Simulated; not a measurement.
**(NaOH)2 ring (Na₂H₂O₂): one molecule under many settings**

Aim: run (NaOH)2 ring (Na₂H₂O₂) under a spread of inputs, and see what each costs and gives.

The runs use an electronic-structure code, Gaussian basis; the settings change from run to run.

## Step 1: The relaxed structure

An earlier r2SCAN-D4 in a triple-zeta def2 set relaxation fixed the geometry.

6 atoms, charge 0, spin multiplicity 1.

Atoms are counted from 1 here; the program's logs count them from 0.

Bond lengths: Na1–O2 2.119 Å, Na1–O4 2.119 Å, O2–Na3 2.119 Å, O2–H5 0.957 Å, Na3–O4 2.119 Å, O4–H6 0.957 Å. Angles: O2–Na1–O4 96.2°, Na1–O2–Na3 83.8°, Na1–O2–H5 138.1°, Na3–O2–H5 138.1°, O2–Na3–O4 96.2°, Na1–O4–Na3 83.8°, Na1–O4–H6 138.1°, Na3–O4–H6 138.1°.

## Step 2: wB97X-V/6-31G*

Set apart from the defaults: multiplicity 3, density fitting with def2-universal-jkfit, relativity set to scalar, high accuracy, the search for lower states set to off.

File in.yaml:

```yaml
crystal:
  periodic: [false, false, false]
  atoms:
    - {symbol: Na, position_ang: [0.675923, -0.975761, -0.769698]}
    - {symbol: O, position_ang: [1.385231, 0.563966, 0.501573]}
    - {symbol: Na, position_ang: [-0.675925, 0.975877, 0.769567]}
    - {symbol: O, position_ang: [-1.385228, -0.563807, -0.501759]}
    - {symbol: H, position_ang: [2.225128, 0.905997, 0.806216]}
    - {symbol: H, position_ang: [-2.225129, -0.906282, -0.805889]}
basis:
  gaussian: {orbitals: "6-31G*", fitting: {mean_field: def2-universal-jkfit}}
magnetization: {spin_polarized: true, initial_magnetization: 2}
hamiltonian: {xc: {name: wB97X-V}, pseudopotentials: {relativity: scalar}}
accuracy: high
scf: {lower_state_search: off}
output: {forces: true}
```

The run is started by

```
$ dft run in.yaml --threads 4 --pin off --events-out ev --progress --plain --max-ram 3916MiB
```

What it wrote, cut to the lines that bear on the results:

```text
Functional definition: wB97X-V
  name "wB97X-V"
  cite "Mardirossian & Head-Gordon, Phys. Chem. Chem. Phys. 16, 9904 (2014) doi:10.1039/C3CP54374A"
  cite "Becke, J. Chem. Phys. 107, 8554 (1997) doi:10.1063/1.475007"
  cite "Vydrov & Van Voorhis, J. Chem. Phys. 133, 244103 (2010) doi:10.1063/1.3521275"
[...]
      + integral(e_c_pw_opposite_spin*poly(b97_u_opposite, cos0, cos1)) + vv10(b, c)
[...]
414 factors; integrals over basis functions are off by at most 1.5e-1 eV
414 factors; integrals over basis functions are off by at most 4.2e-4 eV
[...]
mean field -12965.87841427 eV, -476.4872431365 hartree, gradient 2.3e-8 eV, S^2 2.007934; 0 other end points of the search recorded, 0 dependent functions left out
[...]
reference -12965.87841450 eV, -476.4872431447 hartree; 21, 19 occupied and 51, 53 virtual orbitals, 414 factors
Total energy: -12965.87841450 eV, -476.4872431447 hartree
Relativity: scalar
Atom 0 at     0.675923    -0.975761    -0.769698 Å, force    -0.134750    -0.893349    -0.728740 eV/Å
Atom 1 at     1.385231     0.563966     0.501573 Å, force    -0.659335    -0.268921    -0.239866 eV/Å
Atom 2 at    -0.675925     0.975877     0.769567 Å, force    -1.041681     0.414688     0.302886 eV/Å
Atom 3 at    -1.385228    -0.563807    -0.501759 Å, force     0.772339     0.314504     0.279585 eV/Å
Atom 4 at     2.225128     0.905997     0.806216 Å, force     1.408705     0.573631     0.510955 eV/Å
Atom 5 at    -2.225129    -0.906282    -0.805889 Å, force    -0.345278    -0.140554    -0.124818 eV/Å
Dipole moment:    -0.079457    -0.033007    -0.029345 e Å
Checks for a lower state left out: stability, starts, cluster_reference, orbital_swaps, neighbouring_geometries, increment
```

It took 27 s on 4 threads of Intel Xeon at 2.70GHz, shared host.

Largest force 1.605 eV/Å, dipole 0.44 D, ⟨S²⟩ 2.008.

## Step 3: CCSD(T)/6-31G*

Changes to in.yaml since step 2:

```diff
@@ -10,7 +10,5 @@
 basis:
-  gaussian: {orbitals: "6-31G*", fitting: {mean_field: def2-universal-jkfit}}
-magnetization: {spin_polarized: true, initial_magnetization: 2}
-hamiltonian: {xc: {name: wB97X-V}, pseudopotentials: {relativity: scalar}}
-accuracy: high
-scf: {lower_state_search: off}
-output: {forces: true}
+  gaussian: {orbitals: "6-31G*"}
+hamiltonian: {xc: {name: HF}}
+correlation: {method: ccsd_t}
+scf: {omitted_lower_state_checks: [starts]}
```

The command is unchanged.

What it wrote, cut to the lines that bear on the results:

```text
Functional definition: HF
  name "HF"
  cite "Fock, Z. Phys. 61, 126 (1930) doi:10.1007/BF01340294"
  parent pbe
[...]
632 factors; integrals over basis functions are off by at most 4.7e-4 eV
[...]
mean field -12916.03004625 eV, -474.6553494002 hartree, gradient 4.9e-6 eV, S^2 0.000000; 0 other end points of the search recorded, 0 dependent functions left out
4 core orbitals not correlated: weight in the atoms' cores, before any rotation towards them, 1.000 or more for the frozen orbitals, at most 0.000 for the correlated occupied ones
reference -12916.03004625 eV, -474.6553494002 hartree; 16, 16 occupied and 52, 52 virtual orbitals, 632 factors
second order -11.04359435 eV of doubles, -0.00000000 eV of singles
cycle   1  -10.92849329 eV  change    1.2e-1 eV  update   9.7e-2
[...]
cycle  10  -11.26075652 eV  change   -3.0e-5 eV  update   1.6e-5
perturbative correction -0.17889231 eV, -0.0065741711 hartree
Total energy: -12927.46969508 eV, -475.0757487406 hartree
Checks for a lower state left out: starts
```

Wall time 2.6 s (4 threads of Intel Xeon at 2.70GHz, shared host).

T1 0.013.

## Step 4: PBE0/def2-TZVP

Set apart from the defaults: multiplicity 3, atoms shaken by 0.08 Å, D3(BJ) dispersion, relativity set to scalar.

File in.yaml:

```yaml
crystal:
  periodic: [false, false, false]
  atoms:
    - {symbol: Na, position_ang: [0.606666, -0.928601, -0.735292]}
    - {symbol: O, position_ang: [1.222457, 0.527606, 0.407203]}
    - {symbol: Na, position_ang: [-0.548489, 0.989153, 0.789333]}
    - {symbol: O, position_ang: [-1.236172, -0.701537, -0.559797]}
    - {symbol: H, position_ang: [2.308037, 0.944078, 0.768608]}
    - {symbol: H, position_ang: [-2.327345, -1.100099, -0.872027]}
basis:
  gaussian: {orbitals: def2-TZVP}
magnetization: {spin_polarized: true, initial_magnetization: 2}
hamiltonian: {xc: {name: PBE0}, dispersion: d3bj, pseudopotentials: {relativity: scalar}}
scf: {omitted_lower_state_checks: [starts]}
output: {forces: true}
```

Same command.

What it wrote, cut to the lines that bear on the results:

```text
Functional definition: PBE0
  name "PBE0"
  cite "Adamo & Barone, J. Chem. Phys. 110, 6158 (1999) doi:10.1063/1.478522"
  cite "Perdew, Burke & Ernzerhof, Phys. Rev. Lett. 77, 3865 (1996) doi:10.1103/PhysRevLett.77.3865"
  parent pbe
[...]
962 factors; their error is unknown
[...]
mean field -12960.30443021 eV, -476.2824030003 hartree, gradient 9.9e-6 eV, S^2 2.003015; 0 other end points of the search recorded, 0 dependent functions left out
[...]
reference -12960.30448281 eV, -476.2824049335 hartree; 21, 19 occupied and 117, 119 virtual orbitals, 962 factors
Total energy: -12960.38751527 eV, -476.2854563201 hartree
Relativity: scalar
Atom 0 at     0.606666    -0.928601    -0.735292 Å, force     3.154923    -1.692199    -1.332241 eV/Å
Atom 1 at     1.222457     0.527606     0.407203 Å, force     8.042207     2.516605     2.149022 eV/Å
Atom 2 at    -0.548489     0.989153     0.789333 Å, force    -2.403122     1.047472     0.844948 eV/Å
Atom 3 at    -1.236172    -0.701537    -0.559797 Å, force    -5.096344    -0.467520    -0.375805 eV/Å
Atom 4 at     2.308037     0.944078     0.768608 Å, force    -5.466741    -2.139456    -1.865251 eV/Å
Atom 5 at    -2.327345    -1.100099    -0.872027 Å, force     1.769077     0.735098     0.579328 eV/Å
Dipole moment:     0.406158     0.138530     0.119915 e Å
Checks for a lower state left out: starts
```

Run time: 8 s. Hardware: 4 threads of Intel Xeon at 2.70GHz, shared host.

Largest force 8.696 eV/Å, dipole 2.14 D, ⟨S²⟩ 2.003.

## Step 5: revPBE0/def2-SVPD

This run has relativity set to scalar.

File in.yaml:

```yaml
crystal:
  periodic: [false, false, false]
  atoms:
    - {symbol: Na, position_ang: [0.675923, -0.975761, -0.769698]}
    - {symbol: O, position_ang: [1.385231, 0.563966, 0.501573]}
    - {symbol: Na, position_ang: [-0.675925, 0.975877, 0.769567]}
    - {symbol: O, position_ang: [-1.385228, -0.563807, -0.501759]}
    - {symbol: H, position_ang: [2.225128, 0.905997, 0.806216]}
    - {symbol: H, position_ang: [-2.225129, -0.906282, -0.805889]}
basis:
  gaussian: {orbitals: def2-SVPD}
hamiltonian: {xc: {name: revPBE0}, pseudopotentials: {relativity: scalar}}
scf: {omitted_lower_state_checks: [starts]}
```

Launched as before.

What it wrote, cut to the lines that bear on the results:

```text
Functional definition: revPBE0
  name "revPBE0"
  cite "Zhang & Yang, Phys. Rev. Lett. 80, 890 (1998) doi:10.1103/PhysRevLett.80.890"
  cite "Adamo & Barone, J. Chem. Phys. 110, 6158 (1999) doi:10.1063/1.478522"
  cite "Perdew, Burke & Ernzerhof, Phys. Rev. Lett. 77, 3865 (1996) doi:10.1103/PhysRevLett.77.3865"
[...]
888 factors; their error is unknown
[...]
mean field -12964.74028135 eV, -476.4454175229 hartree, gradient 1.3e-5 eV, S^2 0.000000; 0 other end points of the search recorded, 0 dependent functions left out
reference -12964.74033409 eV, -476.4454194613 hartree; 20, 20 occupied and 78, 78 virtual orbitals, 888 factors
Total energy: -12964.74033409 eV, -476.4454194613 hartree
Relativity: scalar
Checks for a lower state left out: starts
```

It took 1.4 s on 4 threads of Intel Xeon at 2.70GHz, shared host.

## Step 6: The runs in one table

```tsv
level	charge	multiplicity	geometry	functions	energy (eV)	time
wB97X-V/6-31G*	0	3	relaxed	72	-12965.878	27 s
CCSD(T)/6-31G*	0	1	relaxed	72	-12927.470	2.6 s
PBE0/def2-TZVP	0	3	shaken	138	-12960.388	8 s
revPBE0/def2-SVPD	0	1	relaxed	98	-12964.740	1.4 s
```

## Step 7: Results

| quantity | value |
| --- | --- |
| runs | 4 |
| quickest | revPBE0/def2-SVPD, 1.4 s |
| slowest | wB97X-V/6-31G*, 27 s |
| spread of total energies, same state and geometry | 37.3 eV |

In words: Run time spans a factor of 20, from revPBE0/def2-SVPD to wB97X-V/6-31G*. The jobs differ in tasks and options as well as level. The totals spread over 37 eV; they can't be compared across methods or bases. Some of these runs are scalar-relativistic and others not, which shifts the totals of all-electron atoms past neon by eV; core potentials, where a basis has them, take the core out of the total altogether.
